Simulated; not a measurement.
# AlBSiH (doublet): PBE, r2SCAN, PBE0, B3LYP, r2SCANh over vertical spin and charge gaps and displaced geometries, cc-pVDZ

Aim: run AlBSiH (doublet) with these functionals over vertical spin and charge gaps and displaced geometries, and hold them against the top wave-function level at the same points.

The runs use an electronic-structure code, Gaussian basis; cc-pVDZ, all electrons in the functionals.

To be run: PBE, r2SCAN, PBE0, B3LYP, r2SCANh, at charge 0, doublet; charge 0, quartet; charge 1, singlet; charge 1, triplet; displaced geometry v1; displaced geometry v2 (not every functional at every point).

21 further runs of the same task are left out: 12 that didn't finish, 9 set aside as unsound or not needed. Runs told in other sessions of the task aren't counted.

## (1) The system

The geometry is a PBE0/def2-TZVP stationary point (not a proven minimum).

4 atoms, charge 0, spin multiplicity 2.

Atoms are counted from 1 here; the program's logs count them from 0.

Bond lengths: B1–Al2 2.108 Å, Al2–Si3 2.306 Å, Al2–H4 1.902 Å, Si3–H4 1.637 Å. Angles: B1–Al2–Si3 151.2°, B1–Al2–H4 106.7°, Si3–Al2–H4 44.5°, Al2–Si3–H4 54.5°, Al2–H4–Si3 81.0°.

As a file:

```
atom   x (Å)    y (Å)    z (Å)
  B1  0.0000   0.3897   2.6422
 Al2  0.0000  -0.2981   0.6491
 Si3  0.0000   0.0917  -1.6240
  H4  0.0000   1.2450  -0.4630
```

No dispersion term is added. B3LYP takes the VWN-RPA correlation.

The geometry shown and the zero of energy belong to the point charge 0, doublet. The yardstick, UCCSD(T), and other wave-function levels (R restricted, U unrestricted, valence and pair active spaces) come from earlier runs.

## (2) PBE, charge 0, doublet

Input file in.yaml:

```yaml
crystal:
  periodic: [false, false, false]
  atoms:
    - {symbol: B, position_ang: [0.000000, 0.389670, 2.642240]}
    - {symbol: Al, position_ang: [0.000000, -0.298081, 0.649091]}
    - {symbol: Si, position_ang: [0.000000, 0.091685, -1.624044]}
    - {symbol: H, position_ang: [0.000000, 1.245050, -0.462962]}
basis:
  gaussian: {orbitals: cc-pVDZ}
magnetization: {spin_polarized: true, initial_magnetization: 1}
hamiltonian: {xc: {name: PBE}}
output: {orbitals: {seedname: orbitals}}
```

The run is started by

```console
$ dft run in.yaml --threads 1 --pin off --events-out ev --progress --plain --max-ram 2393MiB
```

Output, shortened:

```text
Functional definition: PBE
  name "PBE"
  cite "Perdew, Burke & Ernzerhof, Phys. Rev. Lett. 77, 3865 (1996) doi:10.1103/PhysRevLett.77.3865"
  parent pbe
[...]
703 factors; their error is unknown
[...]
mean field -15151.80765807 eV, -556.8186611700 hartree, gradient 4.5e-6 eV, S^2 1.316168; 21 other end points of the search recorded, 0 dependent functions left out
reference -15151.80769089 eV, -556.8186623759 hartree; 17, 16 occupied and 38, 39 virtual orbitals, 703 factors
Total energy: -15151.80769089 eV, -556.8186623759 hartree
```

Wall time 26 s (1 thread of Arm Neoverse V2, shared host).

From the report: ⟨S²⟩ of the determinant 1.316 (pure doublet: 0.75). The determinant of PBE (⟨S²⟩ 1.32) is far from a pure spin state, so its energy mixes those of several spin states; that is harmless only where they are near-degenerate.

## (3) PBE, charge 0, quartet

in.yaml, as its differences from that of step 2:

```diff
@@ -9,3 +9,3 @@
   gaussian: {orbitals: cc-pVDZ}
-magnetization: {spin_polarized: true, initial_magnetization: 1}
+magnetization: {spin_polarized: true, initial_magnetization: 3}
 hamiltonian: {xc: {name: PBE}}
```

The command is unchanged.

Output, shortened:

```text
Functional definition: PBE
  name "PBE"
  cite "Perdew, Burke & Ernzerhof, Phys. Rev. Lett. 77, 3865 (1996) doi:10.1103/PhysRevLett.77.3865"
  parent pbe
[...]
703 factors; their error is unknown
[...]
mean field -15151.67061237 eV, -556.8136248333 hartree, gradient 8.9e-6 eV, S^2 3.755809; 11 other end points of the search recorded, 0 dependent functions left out
reference -15151.67064781 eV, -556.8136261357 hartree; 18, 15 occupied and 37, 40 virtual orbitals, 703 factors
Total energy: -15151.67064781 eV, -556.8136261357 hartree
```

Run time: 11 s. Hardware: 1 thread of Arm Neoverse V2, shared host.

From the report: ⟨S²⟩ of the determinant 3.756 (pure quartet: 3.75).

From charge 0, doublet: +13.2 kJ/mol.

## (4) PBE, charge 1, singlet

in.yaml, as its differences from that of step 3:

```diff
@@ -9,3 +9,4 @@
   gaussian: {orbitals: cc-pVDZ}
-magnetization: {spin_polarized: true, initial_magnetization: 3}
+total_charge: 1
+magnetization: {spin_polarized: true, initial_magnetization: 0}
 hamiltonian: {xc: {name: PBE}}
```

The command is unchanged.

Output, shortened:

```text
Functional definition: PBE
  name "PBE"
  cite "Perdew, Burke & Ernzerhof, Phys. Rev. Lett. 77, 3865 (1996) doi:10.1103/PhysRevLett.77.3865"
  parent pbe
[...]
703 factors; their error is unknown
[...]
mean field -15144.19930626 eV, -556.5390593983 hartree, gradient 9.9e-6 eV, S^2 1.060796; 28 other end points of the search recorded, 0 dependent functions left out
reference -15144.19934193 eV, -556.5390607091 hartree; 16, 16 occupied and 39, 39 virtual orbitals, 703 factors
Total energy: -15144.19934193 eV, -556.5390607091 hartree
```

Run time: 34 s. Hardware: 1 thread of Arm Neoverse V2, shared host.

From the report: ⟨S²⟩ of the determinant 1.061 (pure singlet: 0.00). The determinant of PBE (⟨S²⟩ 1.06) is far from a pure spin state, so its energy mixes those of several spin states; that is harmless only where they are near-degenerate.

From charge 0, doublet: +734.1 kJ/mol.

## (5) PBE, charge 1, triplet

in.yaml, as its differences from that of step 4:

```diff
@@ -10,3 +10,3 @@
 total_charge: 1
-magnetization: {spin_polarized: true, initial_magnetization: 0}
+magnetization: {spin_polarized: true, initial_magnetization: 2}
 hamiltonian: {xc: {name: PBE}}
```

Same command.

Output, shortened:

```text
Functional definition: PBE
  name "PBE"
  cite "Perdew, Burke & Ernzerhof, Phys. Rev. Lett. 77, 3865 (1996) doi:10.1103/PhysRevLett.77.3865"
  parent pbe
[...]
703 factors; their error is unknown
[...]
mean field -15144.34017680 eV, -556.5442362950 hartree, gradient 4.4e-5 eV, S^2 2.008585; 16 other end points of the search recorded, 0 dependent functions left out
reference -15144.34021375 eV, -556.5442376528 hartree; 17, 15 occupied and 38, 40 virtual orbitals, 703 factors
Total energy: -15144.34021375 eV, -556.5442376528 hartree
```

It took 12 s on 1 thread of Arm Neoverse V2, shared host.

From the report: ⟨S²⟩ of the determinant 2.009 (pure triplet: 2.00).

From charge 0, doublet: +720.5 kJ/mol.

## (6) PBE, displaced geometry v1

Input file in.yaml:

```yaml
crystal:
  periodic: [false, false, false]
  atoms:
    - {symbol: B, position_ang: [-0.018616, 0.378352, 2.669677]}
    - {symbol: Al, position_ang: [-0.019449, -0.325542, 0.665375]}
    - {symbol: Si, position_ang: [0.028515, 0.123534, -1.650374]}
    - {symbol: H, position_ang: [-0.074262, 1.214085, -0.459489]}
basis:
  gaussian: {orbitals: cc-pVDZ}
magnetization: {spin_polarized: true, initial_magnetization: 1}
hamiltonian: {xc: {name: PBE}}
output: {orbitals: {seedname: orbitals}}
```

Launched as before.

Output, shortened:

```text
Functional definition: PBE
  name "PBE"
  cite "Perdew, Burke & Ernzerhof, Phys. Rev. Lett. 77, 3865 (1996) doi:10.1103/PhysRevLett.77.3865"
  parent pbe
[...]
703 factors; their error is unknown
[...]
mean field -15151.80494905 eV, -556.8185616155 hartree, gradient 6.8e-6 eV, S^2 1.338815; 12 other end points of the search recorded, 0 dependent functions left out
reference -15151.80498207 eV, -556.8185628289 hartree; 17, 16 occupied and 38, 39 virtual orbitals, 703 factors
Total energy: -15151.80498207 eV, -556.8185628289 hartree
```

Wall time 17 s (1 thread of Arm Neoverse V2, shared host).

From the report: ⟨S²⟩ of the determinant 1.339 (pure doublet: 0.75). The determinant of PBE (⟨S²⟩ 1.34) is far from a pure spin state, so its energy mixes those of several spin states; that is harmless only where they are near-degenerate.

From charge 0, doublet: +0.3 kJ/mol.

## (7) PBE, displaced geometry v2

Input file in.yaml:

```yaml
crystal:
  periodic: [false, false, false]
  atoms:
    - {symbol: B, position_ang: [0.103645, 0.397586, 2.635804]}
    - {symbol: Al, position_ang: [-0.061229, -0.281791, 0.654249]}
    - {symbol: Si, position_ang: [0.015391, 0.075551, -1.627067]}
    - {symbol: H, position_ang: [0.098500, 1.173646, -0.447771]}
basis:
  gaussian: {orbitals: cc-pVDZ}
magnetization: {spin_polarized: true, initial_magnetization: 1}
hamiltonian: {xc: {name: PBE}}
output: {orbitals: {seedname: orbitals}}
```

Launched as before.

Output, shortened:

```text
Functional definition: PBE
  name "PBE"
  cite "Perdew, Burke & Ernzerhof, Phys. Rev. Lett. 77, 3865 (1996) doi:10.1103/PhysRevLett.77.3865"
  parent pbe
[...]
703 factors; their error is unknown
[...]
mean field -15151.78298112 eV, -556.8177543087 hartree, gradient 8.1e-6 eV, S^2 1.317053; 12 other end points of the search recorded, 0 dependent functions left out
reference -15151.78301381 eV, -556.8177555100 hartree; 17, 16 occupied and 38, 39 virtual orbitals, 703 factors
Total energy: -15151.78301381 eV, -556.8177555100 hartree
```

Wall time 15 s (1 thread of Arm Neoverse V2, shared host).

From the report: ⟨S²⟩ of the determinant 1.317 (pure doublet: 0.75). The determinant of PBE (⟨S²⟩ 1.32) is far from a pure spin state, so its energy mixes those of several spin states; that is harmless only where they are near-degenerate.

From charge 0, doublet: +2.4 kJ/mol.

## (8) r2SCAN, charge 0, doublet

Input file in.yaml:

```yaml
crystal:
  periodic: [false, false, false]
  atoms:
    - {symbol: B, position_ang: [0.000000, 0.389670, 2.642240]}
    - {symbol: Al, position_ang: [0.000000, -0.298081, 0.649091]}
    - {symbol: Si, position_ang: [0.000000, 0.091685, -1.624044]}
    - {symbol: H, position_ang: [0.000000, 1.245050, -0.462962]}
basis:
  gaussian: {orbitals: cc-pVDZ}
magnetization: {spin_polarized: true, initial_magnetization: 1}
hamiltonian: {xc: {name: r2SCAN}}
```

Launched as before.

Output, shortened:

```text
Functional definition: r2SCAN
  name "r2SCAN"
  cite "Furness, Kaplan, Ning, Perdew & Sun, J. Phys. Chem. Lett. 11, 8208 (2020) doi:10.1021/acs.jpclett.0c02405"
  cite "Furness, Kaplan, Ning, Perdew & Sun, J. Phys. Chem. Lett. 11, 9248 (2020) doi:10.1021/acs.jpclett.0c03077"
  parent r2scan
[...]
703 factors; their error is unknown
[...]
mean field -15158.70958645 eV, -557.0723023597 hartree, gradient 6.1e-6 eV, S^2 1.523799; 21 other end points of the search recorded, 0 dependent functions left out
reference -15158.70959879 eV, -557.0723028130 hartree; 17, 16 occupied and 38, 39 virtual orbitals, 703 factors
Total energy: -15158.70959879 eV, -557.0723028130 hartree
```

Run time: 69 s. Hardware: 1 thread of Arm Neoverse V2, shared host.

From the report: ⟨S²⟩ of the determinant 1.524 (pure doublet: 0.75). The determinant of r2SCAN (⟨S²⟩ 1.52) is far from a pure spin state, so its energy mixes those of several spin states; that is harmless only where they are near-degenerate.

## (9) r2SCAN, charge 0, quartet

in.yaml, as its differences from that of step 8:

```diff
@@ -9,3 +9,4 @@
   gaussian: {orbitals: cc-pVDZ}
-magnetization: {spin_polarized: true, initial_magnetization: 1}
+magnetization: {spin_polarized: true, initial_magnetization: 3}
 hamiltonian: {xc: {name: r2SCAN}}
+output: {forces: true}
```

The command is unchanged.

Output:

```text
Functional definition: r2SCAN
  name "r2SCAN"
  cite "Furness, Kaplan, Ning, Perdew & Sun, J. Phys. Chem. Lett. 11, 8208 (2020) doi:10.1021/acs.jpclett.0c02405"
  cite "Furness, Kaplan, Ning, Perdew & Sun, J. Phys. Chem. Lett. 11, 9248 (2020) doi:10.1021/acs.jpclett.0c03077"
  parent r2scan
  parameter k0 = 0.174
  parameter k1 = 0.065
  parameter a1 = 4.9479
  exchange = r2scan_x(k0 = k0, k1 = k1, a1 = a1)
  correlation = r2scan_c
703 factors; their error is unknown
mean field evaluation 1: about -15157.5157 eV, gradient 9.6e0 eV
mean field evaluation 2: about -15156.3044 eV, gradient 1.3e1 eV
mean field evaluation 4: about -15158.5740 eV, gradient 1.8e0 eV
mean field evaluation 8: about -15158.6209 eV, gradient 1.6e-1 eV
mean field evaluation 16: about -15158.5869 eV, gradient 3.2e-4 eV
mean field evaluation 32: about -15156.2308 eV, gradient 8.9e0 eV
mean field evaluation 64: about -15158.5167 eV, gradient 3.9e-1 eV
mean field -15158.58694373 eV, -557.0677953229 hartree, gradient 5.0e-6 eV, S^2 3.763224; 8 other end points of the search recorded, 0 dependent functions left out
the calculation of the forces begins
reference -15158.58695648 eV, -557.0677957912 hartree; 18, 15 occupied and 37, 40 virtual orbitals, 703 factors
Total energy: -15158.58695648 eV, -557.0677957912 hartree
Atom 0 at     0.000000     0.389670     2.642240 Å, force    -0.000000    -0.139715     0.026405 eV/Å
Atom 1 at     0.000000    -0.298081     0.649091 Å, force    -0.000000    -0.134492     0.738482 eV/Å
Atom 2 at     0.000000     0.091685    -1.624044 Å, force     0.000000     0.140976    -0.359878 eV/Å
Atom 3 at     0.000000     1.245050    -0.462962 Å, force     0.000000     0.133231    -0.405009 eV/Å
Dipole moment:    -0.000000    -0.094971     0.056451 e Å
```

Wall time 21 s (1 thread of Arm Neoverse V2, shared host).

From the report: ⟨S²⟩ of the determinant 3.763 (pure quartet: 3.75).

From charge 0, doublet: +11.8 kJ/mol.

## (10) r2SCAN, charge 1, singlet

in.yaml, as its differences from that of step 9:

```diff
@@ -9,3 +9,4 @@
   gaussian: {orbitals: cc-pVDZ}
-magnetization: {spin_polarized: true, initial_magnetization: 3}
+total_charge: 1
+magnetization: {spin_polarized: true, initial_magnetization: 0}
 hamiltonian: {xc: {name: r2SCAN}}
```

The command is unchanged.

Output:

```text
Functional definition: r2SCAN
  name "r2SCAN"
  cite "Furness, Kaplan, Ning, Perdew & Sun, J. Phys. Chem. Lett. 11, 8208 (2020) doi:10.1021/acs.jpclett.0c02405"
  cite "Furness, Kaplan, Ning, Perdew & Sun, J. Phys. Chem. Lett. 11, 9248 (2020) doi:10.1021/acs.jpclett.0c03077"
  parent r2scan
  parameter k0 = 0.174
  parameter k1 = 0.065
  parameter a1 = 4.9479
  exchange = r2scan_x(k0 = k0, k1 = k1, a1 = a1)
  correlation = r2scan_c
703 factors; their error is unknown
mean field evaluation 1: about -15141.8500 eV, gradient 2.6e1 eV
mean field evaluation 2: about -14992.3246 eV, gradient 1.0e2 eV
mean field evaluation 4: about -15112.7783 eV, gradient 6.1e1 eV
mean field evaluation 8: about -15149.8374 eV, gradient 3.6e-2 eV
mean field evaluation 16: about -15150.9149 eV, gradient 2.7e-1 eV
mean field evaluation 32: about -15150.9764 eV, gradient 3.0e-5 eV
mean field evaluation 64: about -15150.6160 eV, gradient 1.4e-4 eV
mean field evaluation 96: about -15150.3524 eV, gradient 2.9e-6 eV
mean field evaluation 128: about -15149.6335 eV, gradient 3.6e0 eV
mean field evaluation 160: about -15150.9009 eV, gradient 2.0e-6 eV
mean field evaluation 192: about -15150.3542 eV, gradient 1.8e-1 eV
mean field evaluation 224: about -15143.8812 eV, gradient 1.1e1 eV
mean field evaluation 256: about -15150.6592 eV, gradient 8.7e-1 eV
mean field -15150.97639257 eV, -556.7881127264 hartree, gradient 2.4e-7 eV, S^2 1.285051; 18 other end points of the search recorded, 0 dependent functions left out
the calculation of the forces begins
reference -15150.97640554 eV, -556.7881132030 hartree; 16, 16 occupied and 39, 39 virtual orbitals, 703 factors
Total energy: -15150.97640554 eV, -556.7881132030 hartree
Atom 0 at     0.000000     0.389670     2.642240 Å, force    -0.000000     0.349932     1.004251 eV/Å
Atom 1 at     0.000000    -0.298081     0.649091 Å, force     0.000000    -0.626909     0.007488 eV/Å
Atom 2 at     0.000000     0.091685    -1.624044 Å, force    -0.000000     0.078803    -1.013146 eV/Å
Atom 3 at     0.000000     1.245050    -0.462962 Å, force     0.000000     0.198174     0.001407 eV/Å
Dipole moment:    -0.000000    -0.092334     0.393303 e Å
```

Wall time 71 s (1 thread of Arm Neoverse V2, shared host).

From the report: ⟨S²⟩ of the determinant 1.285 (pure singlet: 0.00). The determinant of r2SCAN (⟨S²⟩ 1.29) is far from a pure spin state, so its energy mixes those of several spin states; that is harmless only where they are near-degenerate.

From charge 0, doublet: +746.1 kJ/mol.

## (11) r2SCAN, charge 1, triplet

in.yaml, as its differences from that of step 10:

```diff
@@ -10,4 +10,3 @@
 total_charge: 1
-magnetization: {spin_polarized: true, initial_magnetization: 0}
+magnetization: {spin_polarized: true, initial_magnetization: 2}
 hamiltonian: {xc: {name: r2SCAN}}
-output: {forces: true}
```

Same command.

Output, shortened:

```text
Functional definition: r2SCAN
  name "r2SCAN"
  cite "Furness, Kaplan, Ning, Perdew & Sun, J. Phys. Chem. Lett. 11, 8208 (2020) doi:10.1021/acs.jpclett.0c02405"
  cite "Furness, Kaplan, Ning, Perdew & Sun, J. Phys. Chem. Lett. 11, 9248 (2020) doi:10.1021/acs.jpclett.0c03077"
  parent r2scan
[...]
703 factors; their error is unknown
[...]
mean field -15151.06737236 eV, -556.7914561719 hartree, gradient 1.7e-5 eV, S^2 2.014412; 14 other end points of the search recorded, 0 dependent functions left out
reference -15151.06738571 eV, -556.7914566626 hartree; 17, 15 occupied and 38, 40 virtual orbitals, 703 factors
Total energy: -15151.06738571 eV, -556.7914566626 hartree
```

Wall time 30 s (1 thread of Arm Neoverse V2, shared host).

From the report: ⟨S²⟩ of the determinant 2.014 (pure triplet: 2.00).

From charge 0, doublet: +737.4 kJ/mol.

## (12) r2SCAN, displaced geometry v1

Input file in.yaml:

```yaml
crystal:
  periodic: [false, false, false]
  atoms:
    - {symbol: B, position_ang: [-0.018616, 0.378352, 2.669677]}
    - {symbol: Al, position_ang: [-0.019449, -0.325542, 0.665375]}
    - {symbol: Si, position_ang: [0.028515, 0.123534, -1.650374]}
    - {symbol: H, position_ang: [-0.074262, 1.214085, -0.459489]}
basis:
  gaussian: {orbitals: cc-pVDZ}
magnetization: {spin_polarized: true, initial_magnetization: 1}
hamiltonian: {xc: {name: r2SCAN}}
```

The command is unchanged.

Output, shortened:

```text
Functional definition: r2SCAN
  name "r2SCAN"
  cite "Furness, Kaplan, Ning, Perdew & Sun, J. Phys. Chem. Lett. 11, 8208 (2020) doi:10.1021/acs.jpclett.0c02405"
  cite "Furness, Kaplan, Ning, Perdew & Sun, J. Phys. Chem. Lett. 11, 9248 (2020) doi:10.1021/acs.jpclett.0c03077"
  parent r2scan
[...]
703 factors; their error is unknown
[...]
mean field -15158.70143727 eV, -557.0720028827 hartree, gradient 7.5e-6 eV, S^2 1.537985; 12 other end points of the search recorded, 0 dependent functions left out
reference -15158.70144965 eV, -557.0720033378 hartree; 17, 16 occupied and 38, 39 virtual orbitals, 703 factors
Total energy: -15158.70144965 eV, -557.0720033378 hartree
```

Run time: 40 s. Hardware: 1 thread of Arm Neoverse V2, shared host.

From the report: ⟨S²⟩ of the determinant 1.538 (pure doublet: 0.75). The determinant of r2SCAN (⟨S²⟩ 1.54) is far from a pure spin state, so its energy mixes those of several spin states; that is harmless only where they are near-degenerate.

From charge 0, doublet: +0.8 kJ/mol.

## (13) r2SCAN, displaced geometry v2

Input file in.yaml:

```yaml
crystal:
  periodic: [false, false, false]
  atoms:
    - {symbol: B, position_ang: [0.103645, 0.397586, 2.635804]}
    - {symbol: Al, position_ang: [-0.061229, -0.281791, 0.654249]}
    - {symbol: Si, position_ang: [0.015391, 0.075551, -1.627067]}
    - {symbol: H, position_ang: [0.098500, 1.173646, -0.447771]}
basis:
  gaussian: {orbitals: cc-pVDZ}
magnetization: {spin_polarized: true, initial_magnetization: 1}
hamiltonian: {xc: {name: r2SCAN}}
```

Launched as before.

Output, shortened:

```text
Functional definition: r2SCAN
  name "r2SCAN"
  cite "Furness, Kaplan, Ning, Perdew & Sun, J. Phys. Chem. Lett. 11, 8208 (2020) doi:10.1021/acs.jpclett.0c02405"
  cite "Furness, Kaplan, Ning, Perdew & Sun, J. Phys. Chem. Lett. 11, 9248 (2020) doi:10.1021/acs.jpclett.0c03077"
  parent r2scan
[...]
703 factors; their error is unknown
[...]
mean field -15158.69325836 eV, -557.0717023134 hartree, gradient 6.8e-6 eV, S^2 1.524331; 12 other end points of the search recorded, 0 dependent functions left out
reference -15158.69327069 eV, -557.0717027664 hartree; 17, 16 occupied and 38, 39 virtual orbitals, 703 factors
Total energy: -15158.69327069 eV, -557.0717027664 hartree
```

It took 40 s on 1 thread of Arm Neoverse V2, shared host.

From the report: ⟨S²⟩ of the determinant 1.524 (pure doublet: 0.75). The determinant of r2SCAN (⟨S²⟩ 1.52) is far from a pure spin state, so its energy mixes those of several spin states; that is harmless only where they are near-degenerate.

From charge 0, doublet: +1.6 kJ/mol.

## (14) PBE0, charge 0, doublet

Input file in.yaml:

```yaml
crystal:
  periodic: [false, false, false]
  atoms:
    - {symbol: B, position_ang: [0.000000, 0.389670, 2.642240]}
    - {symbol: Al, position_ang: [0.000000, -0.298081, 0.649091]}
    - {symbol: Si, position_ang: [0.000000, 0.091685, -1.624044]}
    - {symbol: H, position_ang: [0.000000, 1.245050, -0.462962]}
basis:
  gaussian: {orbitals: cc-pVDZ}
magnetization: {spin_polarized: true, initial_magnetization: 1}
hamiltonian: {xc: {name: PBE0}}
output: {orbitals: {seedname: orbitals}}
```

Same command.

Output, shortened:

```text
Functional definition: PBE0
  name "PBE0"
  cite "Adamo & Barone, J. Chem. Phys. 110, 6158 (1999) doi:10.1063/1.478522"
  cite "Perdew, Burke & Ernzerhof, Phys. Rev. Lett. 77, 3865 (1996) doi:10.1103/PhysRevLett.77.3865"
  parent pbe
[...]
544 factors; integrals over basis functions are off by at most 1.1e-3 eV
[...]
mean field -15153.16106423 eV, -556.8683979290 hartree, gradient 9.3e-6 eV, S^2 1.553476; 14 other end points of the search recorded, 0 dependent functions left out
reference -15153.16108904 eV, -556.8683988408 hartree; 17, 16 occupied and 38, 39 virtual orbitals, 544 factors
Total energy: -15153.16108904 eV, -556.8683988408 hartree
```

Wall time 18 s (1 thread of Arm Neoverse V2, shared host).

From the report: ⟨S²⟩ of the determinant 1.553 (pure doublet: 0.75). The determinant of PBE0 (⟨S²⟩ 1.55) is far from a pure spin state, so its energy mixes those of several spin states; that is harmless only where they are near-degenerate.

[end of part 1 of 3]
